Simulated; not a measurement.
**How well does each level of theory give the band gap of rutile GeO2?**

Reference value: 4.68 eV (measured, temperature not stated, no zero-point or thermal correction, direct (forbidden), UV absorption; as tabulated in Mengle et al. (2019), arXiv:1905.10301).

| level (code) | value (eV) | difference (eV) |
|---|---|---|
| LDA+SOC | 1.81 (direct) | -2.87 |
| r²SCAN+SOC | 2.63 (direct) | -2.05 |
| PBE0 | 4.59 (direct) | -0.09 |
| G0W0@PBE+SOC | 4.07 | -0.61 |

Of the ranked levels PBE0 (-0.09 eV) comes nearest. Among them LDA+SOC (-2.87 eV) misses by most. Within 1 eV: PBE0, G0W0@PBE+SOC.

Density-functional gaps are differences of (generalised) Kohn–Sham levels of a static lattice; semilocal ones lie below quasiparticle gaps as a rule. Measured gaps hold zero-point and thermal shifts unless a correction is named. Spin–orbit coupling is included only where a level's name says +SOC; with heavier elements it mostly lowers gaps and can invert bands.  G0W0@PBE+SOC: filled d or f shells below the valence bands can shift G0W0 gaps through exchange with them, which wasn't tested here. G0W0@PBE+SOC: spin–orbit coupling enters as the shift of the gap found with a semilocal functional. Values are at measured cells, which differ slightly between G0W0@PBE+SOC and the other levels (atoms relaxed with PBEsol, but at published positions for G0W0@PBE+SOC). Cutoffs and k meshes differ between the levels. The program's density-functional and Hartree–Fock values are scalar-relativistic unless marked +SOC, with PAW data made under PBE.

Differences are worked out from the printed values.

The program is a first-principles code.
